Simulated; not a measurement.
**Palladium, fcc under r²SCAN: ground state and equation of state**

What does r²SCAN give for palladium in the fcc structure? We relax it, solve it on a dense k-mesh, switch on spin-orbit coupling, then scale the cell to 7 volumes from 88 to 112 % of the relaxed one and try a fit of the equation of state. The start is antiferromagnetic (type I, layers along [001]). The k-meshes are 11×11×8 for the relaxation; 19×19×13 for the dense run; 11×11×8 for spin-orbit coupling; 19×19×13 for the volumes. It starts from a deposited cell (COD).

Program: an electronic-structure code. Level of theory: DFT r2SCAN, plane waves (500 eV) with PAW, scalar-relativistic; the PAW data stem from PBE, with regenerated cores. These are calculated values, not measurements.

**1. The starting structure**

It takes space group Fm-3m (No. 225, cubic). Conventional cell: a = 3.890 Å, b = 3.890 Å, c = 3.890 Å, α = 90.00°, β = 90.00°, γ = 90.00°. Pd (site symmetry m-3m) is surrounded by 12 Pd at 2.75 Å.

Structure file:

```cif
data_structure
_symmetry_space_group_name_H-M 'Fm-3m'
_symmetry_Int_Tables_number 225
_cell_length_a 3.8898
_cell_length_b 3.8898
_cell_length_c 3.8898
_cell_angle_alpha 90.000
_cell_angle_beta 90.000
_cell_angle_gamma 90.000
_cell_volume 58.85
loop_
_atom_site_label
_atom_site_type_symbol
_atom_site_symmetry_multiplicity
_atom_site_Wyckoff_symbol
_atom_site_fract_x
_atom_site_fract_y
_atom_site_fract_z
_atom_site_occupancy
Pd1 Pd 4 a 0.00000 0.00000 0.00000 1
```

The atoms start with moments of +0.5, -0.5 μB.

**2. Relaxation of the cell**

input.yaml

```yaml
crystal:
  lattice:
    - [2.7505039575, 0.0, 0.0]
    - [0.0, 2.7505039575, 0.0]
    - [0.0, 0.0, 3.8898]
  atoms:
    - { symbol: Pd, position: [0.0, 0.0, 0.0], spin: 0.5 }
    - { symbol: Pd, position: [0.5, 0.5, 0.5], spin: -0.5 }
hamiltonian:
  xc: r2scan
  pseudopotentials:
    kind: paw
    paw:
      Pd: "pseudopotentials/Pd.paw"
basis:
  ecutwfc: 500
  fft_grid_basis: typed
kpoints:
  mp_grid: { grid: [11, 11, 8], shift: [0, 0, 0] }
magnetization:
  spin_polarized: true
scf:
  occupations: { method: fermi_dirac, width: 0.05 }
relax:
  max_steps: 60
  f_tol: 0.01
  cell: {}
```

The log of the run:

```text
Engine: dft, x86_64-unknown-linux-gnu
Pseudopotentials: kind: paw
Pseudopotential: Pd, paw, valence charge 18, recommended cutoff 500 eV (meta_gga), <dir>
Functional definition: r2SCAN
  parameter k0 = 0.174
  parameter k1 = 0.065
  parameter a1 = 4.9479
  exchange = r2scan_x(k0 = k0, k1 = k1, a1 = a1)
  correlation = r2scan_c
Crystal: 2 atoms, lattice volume = 29.427 Å³
Basis set: ecut = 500 eV, 727 PW (Γ), exchange–correlation on 96×96×120 points (64 copies of the dense FFT grid, shifted against one another)
Bands: 23, of which v1, the nominal top of the filled ones, is band 18 counted from 1 (17 counted from 0)
Symmetry: 16 space group operations
Space group: P4/mmm (ITA 123), of the structure as read, at distance tolerance 3.1e-5 Å
Magnetic group: BNS 123.350 (UNI 1010), of the structure as read, at distance tolerance 3.1e-5 Å
k-points: 105 of 968
Non-local potential: Pd, projectors of the file, l = 0: 2, l = 1: 2, l = 2: 2, l = 3: 1
PAW form: soft (Blöchl's): semilocal exchange-correlation on the pseudo side does not see the compensation charge
PAW frozen core: Pd, regenerated for the run's functional (the file was generated under x = pbe(κ = 0.804, μ = 0.2195149727645171), c = pbe(β = 0.06672455060314922))
PAW one-centre angular grid: Pd, 590 points (default); XC on 160 Gauss nodes
Initial density: superposition of atomic densities (chi_scale 0.1, normalization cell)
Starting moments: Σ|m| = 1 μB on 2 of 2 sites
Starting magnetic order: antiferromagnet; a translation exchanges its spin sublattices: spin-degenerate at every k-point
Initial wavefunctions: pseudopotential atomic-orbital guess
Functional: x = r2scan, c = r2scan; τ floored in thin density (d = 2e-4 eV/Å³)
SCF iter   1: F=—  HF=-13972.585208 eV  |F-HF|=—  |Δ(HF+E_count)|=         —  Δρ=6.92e-2 (↑6.92e-2 ↓6.92e-2)  dr2=5.03e0  dr2_τ=2.73e-2  dr2_m=1.35e-1  M=0.000 μB ∫|m|=0.390 μB  β_m=0.30  ethr=3.10e-3  ⟨swp⟩=5.2  Hψ=9783  notcnv=0
preconditioner: auto → Kerker (q_TF=auto, 2.822 Å⁻¹)  [metal: Δε(μ)=0.013 eV  Ē_g=10.992 eV  σ=0.050 eV  W_gap=0.07  n_scr=14 (ndim 8)  ℏωp=30.6 eV  f_vac=0.000  D(μ)=4.05/eV (n_scr^D=58)]
spin=Collinear: Kerker preconditioning applied to the charge; magnetization (m = ρ↑ − ρ↓) channel mixes plain (no charge-response kernel on spin).
SCF iter   2: F=—  HF=-13971.683505 eV  |F-HF|=—  |Δ(HF+E_count)|=   9.02e-1  Δρ=4.18e-2 (↑4.18e-2 ↓4.18e-2)  dr2=1.70e0  dr2_τ=2.16e-2  dr2_m=8.18e-2  M=0.000 μB ∫|m|=0.341 μB  β_m=0.30  ethr=3.10e-3  ⟨swp⟩=2.6  Hψ=4694  notcnv=0  defer=31  κ⁻¹=1.0e0(r=1)
SCF iter   3: F=—  HF=-13971.372795 eV  |F-HF|=—  |Δ(HF+E_count)|=   3.11e-1  Δρ=1.82e-2 (↑1.82e-2 ↓1.82e-2)  dr2=8.11e-2  dr2_τ=9.78e-3  dr2_m=5.04e-2  M=0.000 μB ∫|m|=0.297 μB  β_m=0.30  ethr=3.10e-3  ⟨swp⟩=2.0  Hψ=3897  notcnv=0  defer=31  κ⁻¹=1.3e-3(r=2)
SCF iter   4: F=—  HF=-13971.463452 eV  |F-HF|=—  |Δ(HF+E_count)|=   9.07e-2  Δρ=1.19e-2 (↑1.19e-2 ↓1.19e-2)  dr2=2.02e-2  dr2_τ=9.39e-4  dr2_m=3.18e-2  M=0.000 μB ∫|m|=0.261 μB  β_m=0.30  ethr=2.25e-4  ⟨swp⟩=3.0  Hψ=5389  notcnv=0  defer=40  κ⁻¹=1.4e-5(r=3)
SCF iter   5: F=—  HF=-13971.468533 eV  |F-HF|=—  |Δ(HF+E_count)|=   5.08e-3  Δρ=9.28e-3 (↑9.28e-3 ↓9.28e-3)  dr2=9.47e-3  dr2_τ=6.26e-4  dr2_m=2.07e-2  M=0.000 μB ∫|m|=0.231 μB  β_m=0.30  ethr=5.60e-5  ⟨swp⟩=2.0  Hψ=4462  notcnv=0  defer=40  κ⁻¹=9.1e-6(r=4)
SCF iter   6: F=—  HF=-13971.471651 eV  |F-HF|=—  |Δ(HF+E_count)|=   3.12e-3  Δρ=7.11e-3 (↑7.11e-3 ↓7.11e-3)  dr2=9.12e-5  dr2_τ=2.75e-4  dr2_m=1.36e-2  M=0.000 μB ∫|m|=0.204 μB  β_m=0.30  ethr=2.63e-5  ⟨swp⟩=2.0  Hψ=4331  notcnv=0  defer=40  κ⁻¹=1.2e-6(r=5)
SCF iter   7: F=—  HF=-13971.474345 eV  |F-HF|=—  |Δ(HF+E_count)|=   2.69e-3  Δρ=5.87e-3 (↑5.87e-3 ↓5.87e-3)  dr2=3.26e-4  dr2_τ=1.52e-4  dr2_m=9.20e-3  M=0.000 μB ∫|m|=0.181 μB  β_m=0.30  ethr=2.53e-7  ⟨swp⟩=2.0  Hψ=4213  notcnv=0  defer=40  κ⁻¹=6.4e-7(r=6)
SCF iter   8: F=—  HF=-13971.476005 eV  |F-HF|=—  |Δ(HF+E_count)|=   1.66e-3  Δρ=4.85e-3 (↑4.85e-3 ↓4.85e-3)  dr2=3.20e-5  dr2_τ=1.03e-4  dr2_m=6.35e-3  M=0.000 μB ∫|m|=0.162 μB  β_m=0.30  ethr=2.53e-7  ⟨swp⟩=2.0  Hψ=4197  notcnv=0  defer=40
Mixer restart at iter 8: flushing history
spin-set hold released at iteration 8 (site moments contracting): the magnetisation degrees of freedom join the quasi-Newton model from the next iteration; the mixer history was flushed
SCF iter   9: F=—  HF=-13971.477191 eV  |F-HF|=—  |Δ(HF+E_count)|=   1.19e-3  Δρ=4.07e-3 (↑4.07e-3 ↓4.07e-3)  dr2=1.07e-5  dr2_τ=7.17e-5  dr2_m=4.48e-3  M=0.000 μB ∫|m|=0.144 μB  β_m=0.30  ethr=8.88e-8  ⟨swp⟩=2.0  Hψ=3538  notcnv=0  defer=40  κ⁻¹=1.0e0(r=1)
SCF iter  10: F=—  HF=-13971.480289 eV  |F-HF|=—  |Δ(HF+E_count)|=   3.10e-3  Δρ=1.20e-3 (↑1.20e-3 ↓1.20e-3)  dr2=7.42e-6  dr2_τ=6.23e-6  dr2_m=3.79e-4  M=0.000 μB ∫|m|=0.061 μB  β_m=0.30  ethr=2.98e-8  ⟨swp⟩=3.0  Hψ=5362  notcnv=0  defer=40  κ⁻¹=1.3e-3(r=2)
SCF iter  11: F=—  HF=-13971.480603 eV  |F-HF|=—  |Δ(HF+E_count)|=   3.14e-4  Δρ=9.27e-4 (↑9.27e-4 ↓9.27e-4)  dr2=4.85e-6  dr2_τ=3.54e-6  dr2_m=2.28e-4  M=0.000 μB ∫|m|=0.046 μB  β_m=0.30  ethr=2.06e-8  ⟨swp⟩=2.0  Hψ=4415  notcnv=0  defer=40  κ⁻¹=1.2e-3(r=3)
SCF iter  12: F=—  HF=-13971.481061 eV  |F-HF|=—  |Δ(HF+E_count)|=   4.58e-4  Δρ=1.41e-4 (↑1.41e-4 ↓1.41e-4)  dr2=3.63e-6  dr2_τ=1.29e-7  dr2_m=1.55e-6  M=0.000 μB ∫|m|=0.002 μB  β_m=0.30  ethr=1.35e-8  ⟨swp⟩=3.0  Hψ=5919  notcnv=0  defer=40  κ⁻¹=4.8e-5(r=4)
SCF iter  13: F=—  HF=-13971.481064 eV  |F-HF|=—  |Δ(HF+E_count)|=   2.47e-6  Δρ=1.08e-4 (↑1.08e-4 ↓1.08e-4)  dr2=1.99e-6  dr2_τ=7.23e-8  dr2_m=1.01e-6  M=0.000 μB ∫|m|=0.002 μB  β_m=0.30  ethr=1.01e-8  ⟨swp⟩=1.0  Hψ=2457  notcnv=0  defer=40  κ⁻¹=4.8e-5(r=5)
SCF iter  14: F=—  HF=-13971.481067 eV  |F-HF|=—  |Δ(HF+E_count)|=   3.06e-6  Δρ=2.09e-5 (↑2.09e-5 ↓2.09e-5)  dr2=3.88e-8  dr2_τ=2.56e-9  dr2_m=7.15e-8  M=0.000 μB ∫|m|=0.000 μB  β_m=0.30  ethr=2.78e-10  ⟨swp⟩=2.7  Hψ=9297  notcnv=0  κ⁻¹=8.9e-6(r=6)
SCF iter  15: F=—  HF=-13971.481067 eV  |F-HF|=—  |Δ(HF+E_count)|=   1.10e-7  Δρ=9.41e-6 (↑9.41e-6 ↓9.41e-6)  dr2=1.64e-8  dr2_τ=5.46e-10  dr2_m=1.19e-8  M=0.000 μB ∫|m|=0.000 μB  β_m=0.30  ethr=1.08e-10  ⟨swp⟩=4.0  Hψ=7165  notcnv=0  κ⁻¹=9.3e-7(r=7)
SCF iter  16: F=—  HF=-13971.481067 eV  |F-HF|=—  |Δ(HF+E_count)|=   7.58e-8  Δρ=1.61e-6 (↑1.61e-6 ↓1.61e-6)  dr2=6.44e-10  dr2_τ=2.57e-11  dr2_m=1.84e-10  M=0.000 μB ∫|m|=0.000 μB  β_m=0.30  ethr=4.56e-11  ⟨swp⟩=3.4  Hψ=6752  notcnv=0  κ⁻¹=3.8e-8(r=8)
SCF iter  17: F=—  HF=-13971.481067 eV  |F-HF|=—  |Δ(HF+E_count)|=   1.40e-9  Δρ=1.01e-6 (↑1.01e-6 ↓1.01e-6)  dr2=2.93e-10  dr2_τ=7.74e-12  dr2_m=6.18e-11  M=0.000 μB ∫|m|=0.000 μB  β_m=0.30  ethr=1.79e-12  ⟨swp⟩=2.5  Hψ=4835  notcnv=0  κ⁻¹=1.3e-8(r=8)
SCF iter  18: F=-13971.481067 eV  HF=-13971.481067 eV  |F-HF|=2.29e-10  |Δ(HF+E_count)|=  6.95e-10  Δρ=4.89e-7 (↑4.89e-7 ↓4.89e-7)  dr2=9.39e-11  dr2_τ=1.83e-12  dr2_m=1.27e-11  M=0.000 μB ∫|m|=0.000 μB  ethr=1.00e-12  ⟨swp⟩=2.2  Hψ=4763  notcnv=0
WARN: the starting moments were not kept: the SCF closed with an absolute magnetisation of 5.4e-6 μB, where they sum to 1 μB in size (2 sites). That is at most 0.1 of that sum. Measured as dr2_m measures the in/out step, that magnetisation stands 7.5e-12 eV from none, at or under the dr2_threshold of 1.0e-7 eV: it is no larger than a step whose dr2_m would equal this threshold. The system may hold no moment; this SCF shows only that its start led to no more than that. To try another start: raise the starting moments (crystal.atoms[].spin, magnetization.per_species, magnetization.initial_magnetization, or on a non-collinear deck that types none of these the spinor_matrix: blocks that start its atoms; where the total moment is fixed, keep their sum and leave initial_magnetization as it is; typed ones take the place of any that the run laid by itself, positive ones on a crystal's lanthanoids without a Hubbard term where scf.initial_density.shell_occupations: [] is typed) or, if the notice of its spin-set hold's release reads "site moments contracting" or "site moments show no strong build", lengthen the hold (scf.mixing.spin_hold: { on: { confirm: 4 } }). Each may lead to a state that holds a moment. A second SCF, from the converged charge density, with the starting moments and any scf.initial_density.shell_occupations laid on it anew, would have followed, and was not run: the deck does not ask for one (magnetization.retry_lost_moments is false, the default). To let it run, set magnetization.retry_lost_moments: true and run the deck again, where that key's refused combinations let it; where memory then withholds it, that run's warning says so.
SCF 1 converged in 18 iterations: F = -13971.481067 eV  dr2 = 9.39e-11
relax step   1: F+E_penalty+E_count = -13971.48106692 eV  Δ(F+E_penalty+E_count) = +0.000e0 eV  max|allowed force component| = 0.000e0 eV/Å  Δτ_max = 0.0000 Å  P = +2.837 GPa  Ω = 29.427 Å³  (18 SCF iters, dr2 threshold 1.00e-7 eV, accepted)
[... 23 lines left out ...]
relax step   2: F+E_penalty+E_count = -13971.48132519 eV  Δ(F+E_penalty+E_count) = -2.583e-4 eV  max|allowed force component| = 0.000e0 eV/Å  Δτ_max = 0.0000 Å  P = -2.025 GPa  Ω = 30.201 Å³  energy of the carried Pulay correction = -1.372e-3 eV  (13 SCF iters, dr2 threshold 2.00e-7 eV, accepted)
[... 18 lines left out ...]
relax step   3: F+E_penalty+E_count = -13971.48406203 eV  Δ(F+E_penalty+E_count) = -2.737e-3 eV  max|allowed force component| = 0.000e0 eV/Å  Δτ_max = 0.0000 Å  P = -0.069 GPa  Ω = 29.874 Å³  energy of the carried Pulay correction = -7.962e-4 eV  (12 SCF iters, dr2 threshold 2.00e-7 eV, accepted)
[... 14 lines left out ...]
relax step   4: F+E_penalty+E_count = -13971.48408486 eV  Δ(F+E_penalty+E_count) = -2.283e-5 eV  max|allowed force component| = 1.743e-46 eV/Å  Δτ_max = 0.0000 Å  P = +0.002 GPa  Ω = 29.862 Å³  energy of the carried Pulay correction = -7.758e-4 eV  (8 SCF iters, dr2 threshold 1.45e-8 eV, accepted)
[... 12 lines left out ...]
relax step   5: F+E_penalty+E_count = -13971.48489470 eV  Δ(F+E_penalty+E_count) = -8.098e-4 eV  max|allowed force component| = 3.486e-46 eV/Å  Δτ_max = 0.0000 Å  P = +0.018 GPa  Ω = 29.862 Å³  stress off target by 2.09e-2 GPa  SCF on the basis re-selected at this cell (its energy is not comparable with the rows above)  (7 SCF iters)
basis re-selected at this cell: Δ(F+E_penalty+E_count) = -8.098e-4 eV, ΔP = +0.016 GPa vs the last step (what re-selecting the basis moved, of the pressure what is left beyond the Pulay correction that the steps carried, after the strain that the cell walked since its last selection, with what the two solves' SCF thresholds leave and, on support functions, any second-order correction that the steps lacked; it is no measure of the basis error at this ecutwfc). This SCF's stress stands 2.09e-2 GPa from its target on what of the cell is left free (relax.cell.stress_tol is 5.00e-2 GPa) and its largest allowed force component is 3.49e-46 eV/Å (relax.f_tol is 1.00e-2 eV/Å): within both
SCF converged after 7 iterations
Stability not checked: this state was not tested for a lower state beside it, because the mixer in use, unlike msr1, does not test its closes by its own steps (another_mixer; see scf.mixing.algorithm and scf.lower_state_search)
Magnetization: 0.0000 μB (18.0000 up, 18.0000 down)
Absolute magnetization: 0.0000 μB (∫|ρ↑−ρ↓|, with the PAW one-centre terms)
Spin contamination: 0.0000 ħ² per cell (⟨S²⟩ above its minimum at these occupations)
Per-site moments (μB) at R_I (Å): [(1.4666425030783522e-6, 1.1400758637926969), (-1.4666425030783522e-6, 1.1400758637926969)]
Free energy (F): -13971.484895 eV
Harris-Foulkes:  -13971.484895 eV  (|F-HF|=1.38e-10)
Internal energy: -13971.447824 eV  (E = F + TS)
E sigma→0 (E₀):  -13971.466360 eV
Entropy (-TS):   -0.037070 eV (-18.535 meV/atom)
Fermi energy:    19.289505 eV
--- Per-component energies (eV) ---
  E_band       = -318.619340
  E_kinetic    = 1030.575574
  E_local      = -3540.577742  (includes V_loc(G=0)·N_el)
  E_nonlocal   = 435.477780
  E_hartree    = 1441.029745
  E_xc         = -320.490226
  E_vxc        = -464.770105  (∫ρ·V_xc dr)
  E_paw        = -7544.231001  (= ΣΔE_a)
  E_vpaw       = -695.543570  (= ΣTr[D̂ρ^β])
  E_aug_tail   = 0.000210  (compensation charges beyond the density's cutoff)
  E_vtau       = 34.159045  (kinetic-family band-sum trace: ∫τ·v_τ [+ j·A + Jᵃ·Aᵃ] dr)
  E_ewald      = -5472.327991
  E_core_change = -0.904173  (= ΣΔE_core)
  E_smearing   = -0.037070  (= −TS)
  E_closure    = 0.000000  (closes the sum)
  Σ components = -13971.484895   (vs F -13971.484895, Δ=0.00e0)
--- Forces (eV/Å), atoms counted from 1 ---
  atom   1  Pd    -0.00000000     0.00000000     0.00000000
  atom   2  Pd     0.00000000    -0.00000000     0.00000000
  max |Σ_I F_I| component: 5.92e-30 eV/Å
--- Stress (GPa, compression-positive) ---
        0.020936       0.000000       0.000000
        0.000000       0.020936       0.000000
        0.000000       0.000000       0.012220
  P = ⅓ Tr σ = 0.0180 GPa (0.180 kbar)
--- Relaxed structure (4 steps of the walk, 4 accepted, 1 SCFs on fresh bases) ---
  F+E_penalty+E_count = -13971.48489470 eV   max|allowed force component| = 3.486e-46 eV/Å   (the final SCF, on the basis selected at the relaxed cell)
  cell:  # Å, volume = 29.8623 Å³
    - [2.7643201079136817, -4.289521296727797e-34, 0.0]
    - [-4.289521296727797e-34, 2.7643201079136817, 0.0]
    - [0.0, 0.0, 3.907925120957606]
  atoms:
    - { symbol: Pd, position: [0.0, 0.0, 0.0] }
    - { symbol: Pd, position: [0.5, 0.5, 0.5] }
```

Run time: 88 s. Hardware: 1 thread of an x86-64 CPU, shared host; peak memory 0.61 GiB.

Step by step:

```tsv
step	energy change (meV/atom)	largest force (eV/Å)	pressure (GPa)	volume (Å³/atom)
1	0.00	0.0000	2.84	14.714
2	-0.13	0.0000	-2.03	15.100
3	-1.50	0.0000	-0.07	14.937
4	-1.51	0.0000	0.00	14.931
5	-1.91	0.0000	0.02	14.931
```

Steps that repeat a cell are solved on a basis chosen anew, so their changes of energy are no gain of the relaxation.

Changes in the cell that was computed:

|  | before | after | change |
| --- | --- | --- | --- |
| a (Å) | 2.751 | 2.764 | +0.5 % |
| b (Å) | 2.751 | 2.764 | +0.5 % |
| c (Å) | 3.890 | 3.908 | +0.5 % |
| volume (Å³/atom) | 14.714 | 14.931 | +1.5 % |
| shortest distance (Å) | 2.751 | 2.764 | +0.5 % |
| space group (spins left aside) | Fm-3m | Fm-3m | same |

**3. The energy on a finer k-mesh**

input.yaml

```yaml
crystal:
  lattice:
    - [2.7643201079, 0.0, 0.0]
    - [0.0, 2.7643201079, 0.0]
    - [0.0, 0.0, 3.907925121]
  atoms:
    - { symbol: Pd, position: [0.0, 0.0, 0.0], spin: 0.5 }
    - { symbol: Pd, position: [0.5, 0.5, 0.5], spin: -0.5 }
hamiltonian:
  xc: r2scan
  pseudopotentials:
    kind: paw
    paw:
      Pd: "pseudopotentials/Pd.paw"
basis:
  ecutwfc: 500
  fft_grid_basis: typed
kpoints:
  mp_grid: { grid: [19, 19, 13], shift: [0, 0, 0] }
magnetization:
  spin_polarized: true
scf:
  occupations: { method: fermi_dirac, width: 0.05 }
```

The log of the run, shortened:

```text
[...]
[... 3 set-up lines as earlier in the session ...]
[...]
Crystal: 2 atoms, lattice volume = 29.862 Å³
Basis set: ecut = 500 eV, 727 PW (Γ), exchange–correlation on 96×96×120 points (64 copies of the dense FFT grid, shifted against one another)
Bands: 23, of which v1, the nominal top of the filled ones, is band 18 counted from 1 (17 counted from 0)
[... 2 set-up lines as earlier in the session ...]
Magnetic group: BNS 123.350 (UNI 1010), of the structure as read, at distance tolerance 3.1e-5 Å
k-points: 385 of 4693
[...]
Starting moments: Σ|m| = 1 μB on 2 of 2 sites
Starting magnetic order: antiferromagnet; a translation exchanges its spin sublattices: spin-degenerate at every k-point
[...]
SCF iter   2: F=-13971.511750 eV  HF=-13971.511750 eV  |F-HF|=3.89e-10  |Δ(HF+E_count)|=  5.66e-10  Δρ=8.83e-7 (↑8.04e-7 ↓8.83e-7)  dr2=6.86e-10  dr2_τ=1.34e-11  dr2_m=1.49e-11  M=0.854 μB ∫|m|=0.945 μB  ethr=1.02e-11  ⟨swp⟩=2.4  Hψ=37443  notcnv=0
[...]
WARN: the starting moments were not kept: 1 of 2 ended reversed and 1 kept their direction, counting a site from 0.1 of the cell's largest site moment. The largest reversed, site 1 (counted from 0, in the order of the report's site_moments_mub), started with -0.5 μB and closes at +4.5e-1 [...]
SCF converged after 2 iterations
Magnetization: 0.8539 μB (18.4270 up, 17.5730 down)
Absolute magnetization: 0.9448 μB (∫|ρ↑−ρ↓|, with the PAW one-centre terms)
Spin contamination: 0.0055 ħ² per cell (⟨S²⟩ above its minimum at these occupations)
Per-site moments (μB) at R_I (Å): [(0.4478410844812105, 1.1400758637960562), (0.44784394522080995, 1.1400758637960562)]
Free energy (F): -13971.511750 eV
[...]
E sigma→0 (E₀):  -13971.500435 eV
Entropy (-TS):   -0.022632 eV (-11.316 meV/atom)
Fermi energy:    19.364930 eV
[...]
--- Band table (eV; the first three rows and the last of 770) ---
[... band rows left out ...]
[...]
```

It took 7.7 min on 1 thread of an x86-64 CPU, shared host; peak memory 2 GiB.

**4. Spin-orbit coupling switched on**

input.yaml

```yaml
crystal:
  lattice:
    - [2.7643201079, 0.0, 0.0]
    - [0.0, 2.7643201079, 0.0]
    - [0.0, 0.0, 3.907925121]
  atoms:
    - { symbol: Pd, position: [0.0, 0.0, 0.0], spin: 0.448, spin_axis: [0, 0, 1] }
    - { symbol: Pd, position: [0.5, 0.5, 0.5], spin: 0.448, spin_axis: [0, 0, 1] }
hamiltonian:
  xc: r2scan
  pseudopotentials:
    kind: paw_fr
    paw:
      Pd: "pseudopotentials/Pd.paw"
basis:
  ecutwfc: 500
  fft_grid_basis: typed
kpoints:
  mp_grid: { grid: [11, 11, 8], shift: [0, 0, 0] }
magnetization:
  noncollinear: true
  spin_orbit: true
scf:
  occupations: { method: fermi_dirac, width: 0.05 }
```

The log of the run, shortened:

```text
[...]
Pseudopotentials: kind: paw_fr
Pseudopotential: Pd, paw_fr, valence charge 18, recommended cutoff 500 eV (meta_gga), <dir>
[... 1 set-up line as earlier in the session ...]
[...]
Crystal: 2 atoms, lattice volume = 29.862 Å³
Basis set: ecut = 500 eV, 727 PW (Γ), exchange–correlation on 96×96×120 points (64 copies of the dense FFT grid, shifted against one another)
Bands: 44, of which v1, the nominal top of the filled ones, is band 36 counted from 1 (35 counted from 0)
Symmetry: 16 space group operations + 16 with time reversal
Magnetic group: BNS 139.537 (UNI 1197), of the structure as read, at distance tolerance 3.1e-5 Å
k-points: 105 of 968 (time reversal used)
Projection manifold: j_resolved (fully-relativistic pseudo-atomic orbitals)
[...]
Starting moments: Σ|m| = 0.896 μB on 2 of 2 sites
[...]
SCF iter  14: F=-13956.968253 eV  HF=-13956.968253 eV  |F-HF|=9.51e-8  |Δ(HF+E_count)|=   2.36e-7  Δρ=5.04e-6  dr2=2.42e-9  dr2_τ=1.93e-10  dr2_m=4.86e-10  ethr=1.67e-10  |M|=8.62e-1 ∫|m|=9.44e-1 μB  |m|>n=0.0e0 m-floor=0.0e0 τ_xc=1.8e-3  ⟨swp⟩=3.0  Hψ=9588  notcnv=0
[...]
SCF converged after 14 iterations
Stability not checked: this state was not tested for a lower state beside it, because the mixer in use, unlike msr1, does not test its closes by its own steps (another_mixer; see scf.mixing.algorithm and scf.lower_state_search)
Magnetization: |M| = 0.8623 μB,  M = (-0.0000, +0.0000, +0.8623) μB
Absolute magnetization: 0.9441 μB (∫|m|, with the PAW one-centre terms)
  site 0: m = (-0.0000, +0.0000, +0.4498) μB, |m| = 0.4498 μB  (R = 1.14 Å)
  site 1: m = (-0.0000, +0.0000, +0.4498) μB, |m| = 0.4498 μB  (R = 1.14 Å)
Free energy (F): -13956.968253 eV
[...]
E sigma→0 (E₀):  -13956.957255 eV
Entropy (-TS):   -0.021996 eV (-10.998 meV/atom)
Fermi energy:    19.377713 eV
[...]
```

Run time: 2.3 min. Hardware: 1 thread of an x86-64 CPU, shared host; peak memory 0.74 GiB.

Side by side:

```tsv
	scalar-relativistic	with spin-orbit coupling
k-mesh	19×19×13	11×11×8
gap on the mesh	none (levels filled in part)	none (levels filled in part)
magnetic state	ferromagnetic	ferromagnetic
```

The meshes differ, so small differences between the columns need not come from spin-orbit coupling.

(Part 1 of 2 ends here.)
